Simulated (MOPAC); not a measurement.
# CH4 (SMILES C): PM7

We compute a structure relaxation of CH4. 

The results are computed with MOPAC 23.2.5.

12 further runs of the same task are left out: 12 set aside as unsound or not needed.

**The experiment to reproduce.**

Active Thermochemical Tables quotes, for the gas at 298.15 K: heat of formation -17.8 kcal/mol.

The results are compared with them further down.

### 1 The system as given

The species is CH4 (5 atoms), meant as a singlet with charge 0. As SMILES, `C`. All atoms were displaced at random from a relaxed shape. The run starts from this shape.

Bond lengths: C1–H2 1.084 Å, C1–H3 1.091 Å, C1–H4 1.086 Å, C1–H5 1.089 Å. Angles: H2–C1–H3 108.6°, H2–C1–H4 109.3°, H2–C1–H5 109.3°, H3–C1–H4 110.3°, H3–C1–H5 109.0°, H4–C1–H5 110.3°.

### 2 A geometry optimisation at PM7

The input, job.mop:

```
GRADIENTS CHARGE=0 CYCLES=300 EF DISP PRECISE GNORM=0.01 PM7 THREADS=1 AUX(PRECISION=6)
PM7 optimise
C
C     -0.001052    -0.004058     0.004349
H      0.156173    -0.239799     1.051117
H     -1.006217     0.403136    -0.114130
H      0.111065    -0.908054    -0.587051
H      0.723921     0.745799    -0.309364
```

Started as:

```sh
$ mopac job.mop
```

job.out:

```text
MOPAC v23.2.5
PM7 CALCULATION RESULTS
[...]
 *  GNORM      - EXIT WHEN GRADIENT NORM DROPS BELOW 0.010
[...]
           Empirical Formula: C H4  =     5 atoms
      MOLECULAR POINT GROUP   :   C1
[...]
 CYCLE:     1 TIME:   0.000 TIME LEFT:  2.00D  GRAD.:     6.510 HEAT: -14.36330
[...]
 CYCLE:    12 TIME:   0.000 TIME LEFT:  2.00D  GRAD.:     0.005 HEAT: -14.40441
[...]
     SCF FIELD WAS ACHIEVED
[...]
                              SUM =        -14.40441 KCAL/MOL = FINAL HEAT OF FORMATION
          TOTAL ENERGY            =       -177.04322 EV
          ELECTRONIC ENERGY       =       -390.51078 EV
          CORE-CORE REPULSION     =        213.46756 EV
          COSMO AREA              =         54.81 SQUARE ANGSTROMS
          COSMO VOLUME            =         37.06 CUBIC ANGSTROMS
          GRADIENT NORM           =          0.00515          =       0.00230 PER ATOM
          IONIZATION POTENTIAL    =         13.727641 EV
          HOMO LUMO ENERGIES (EV) =        -13.728  5.913
          NO. OF FILLED LEVELS    =          4
          MOLECULAR WEIGHT        =         16.0426         POINT GROUP:  Td
[...]
                             CARTESIAN COORDINATES
   1    C       -0.002512458    -0.001733229     0.007460356
   2    H        0.160307382    -0.240698233     1.053411532
   3    H       -1.003901708     0.396176428    -0.121071015
   4    H        0.109160409    -0.900390007    -0.590515971
   5    H        0.724417533     0.737968516    -0.311993194
           Empirical Formula: C H4  =     5 atoms
      MOLECULAR POINT GROUP   :   Td
[...]
              NET ATOMIC CHARGES AND DIPOLE CONTRIBUTIONS
  ATOM NO.   TYPE          CHARGE      No. of ELECS.   s-Pop       p-Pop
    1          C          -0.603057        4.6031     1.04478     3.55828
    2          H           0.150764        0.8492     0.84924
    3          H           0.150765        0.8492     0.84923
    4          H           0.150764        0.8492     0.84924
    5          H           0.150764        0.8492     0.84924
 DIPOLE           X         Y         Z       TOTAL
 POINT-CHG.     0.000    -0.000    -0.000     0.000
 HYBRID         0.000    -0.000    -0.000     0.000
 SUM            0.000    -0.000    -0.000     0.000
[...]
 * JOB ENDED NORMALLY *
[...]
```

Run time: 0.04 s. Hardware: 1 thread of Arm Neoverse N1, shared host.

Step by step:

| step | energy from the first frame kept (eV) | largest force (eV/Å) |
| --- | --- | --- |
| 0 | 0.0000 | 0.1723 |
| 1 | -0.0014 | 0.1022 |
| 2 | -0.0016 | 0.0711 |
| 3 | -0.0017 | 0.0242 |
| 4 | -0.0017 | 0.0377 |
| 5 | -0.0018 | 0.0311 |
| 6 | -0.0018 | 0.0082 |
| 7 | -0.0018 | 0.0033 |
| 8 | -0.0018 | 0.0015 |
| 9 | -0.0018 | 0.0005 |
| 10 | -0.0018 | 0.0004 |
| 11 | -0.0018 | 0.0002 |

After the run. Bond lengths: C1–H2 1.085 Å, C1–H3 1.085 Å, C1–H4 1.085 Å, C1–H5 1.085 Å. Angles: H2–C1–H3 109.5°, H2–C1–H4 109.5°, H2–C1–H5 109.5°, H3–C1–H4 109.5°, H3–C1–H5 109.5°, H4–C1–H5 109.5°.

### 3 Outcome

Level: PM7.

| quantity | value |
| --- | --- |
| total energy at the end | -6.50622 Eh |
| dipole moment | 0.00 D |
| HOMO energy | -13.73 eV |
| LUMO energy | 5.91 eV |
| HOMO–LUMO gap | 19.64 eV |
| dispersion energy | -0.05 kJ/mol |
| heat of formation | -14.4 kcal/mol |

**Reading.** At the final geometry: Bond lengths: C1–H2 1.085 Å, C1–H3 1.085 Å, C1–H4 1.085 Å, C1–H5 1.085 Å. Angles: H2–C1–H3 109.5°, H2–C1–H4 109.5°, H2–C1–H5 109.5°, H3–C1–H4 109.5°, H3–C1–H5 109.5°, H4–C1–H5 109.5°. The optimisation took 11 steps and changed the energy by -0.002 eV. The measured heat of formation at 298 K is -17.8 kcal/mol (Active Thermochemical Tables); the method is off by +3.4 kcal/mol.
